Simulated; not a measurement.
BeSe (zinc blende, F-43m) is relaxed with DFT-PBE with PAW potentials. What lattice parameters of the conventional cell result?

a = 5.178 Å.

Is it a metal or does it have a gap at this level?

A gap of 2.67 eV, indirect.

Measured, for comparison: gap (eV) 4.00 [temperature not stated; as given in arXiv:1807.05623] against 2.67 (2.53 with spin–orbit coupling); a (Å) 5.139 [temperature not stated; as given in Fabio Bernardini, Maria Peressi, Vincenzo Fiorentini, Physical review. B, Condensed matter (2000), arXiv:cond-mat/0007180] against 5.178. The calculation is for a static lattice.

The PBE relaxation kept the symmetry of its start. Scalar-relativistic: spin–orbit coupling is off unless named, which matters more the heavier the elements.

Potentials: the earlier of the program's two PAW sets.
